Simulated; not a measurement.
CdO:
```
CdO
1.0
    0.00000     2.38413     2.38413
    2.38413     0.00000     2.38413
    2.38413     2.38413     0.00000
Cd O
1 1
Direct
  0.00000   0.00000   0.00000
  0.50000   0.50000   0.50000
```

Relaxed with PBE. Special points in fractions of this cell's reciprocal vectors: Γ (0.000, 0.000, 0.000); X (0.500, 0.000, 0.500); U (0.625, 0.250, 0.625); K (0.375, 0.375, 0.750); L (0.500, 0.500, 0.500); W (0.500, 0.250, 0.750).

Question: List the band energies nearest the Fermi level at these points for PBE (plane waves, PAW).

Answer: In eV from the Fermi level; about four levels below and three above (degenerate sets whole), none deeper than 8.9 eV; … stands for higher levels left out; points with the same levels are listed once.

```json
[
 {"k": "Γ", "below": "-1.25 -1.25 -1.25 -0.54", "above": "…"},
 {"k": "X", "below": "-5.80 -4.06 -2.16 -2.16", "above": "3.68 …"},
 {"k": "U", "below": "-6.04 -3.23 -2.77 -1.22", "above": "5.17 …"},
 {"k": "L", "below": "-6.18 -6.18 -3.75 -0.05 -0.05", "above": "4.37 …"},
 {"k": "W", "below": "-5.89 -2.84 -2.84 -1.83", "above": "5.70 …"}
]
```

Space group Fm-3m (rock salt). The cell was relaxed with PBE under the symmetry of its start. The measured gap is 0.84 eV (lower of two indirect gaps; 0 K or low temperature; 100 K; as given in E. Menéndez-Proupin, G. Gutiérrez, E. Palmero et al., Physical Review B (2004), arXiv:cond-mat/0405700), which this level misses. Spin–orbit coupling is left out wherever it is not named.

Potentials: the earlier of the program's two PAW sets.
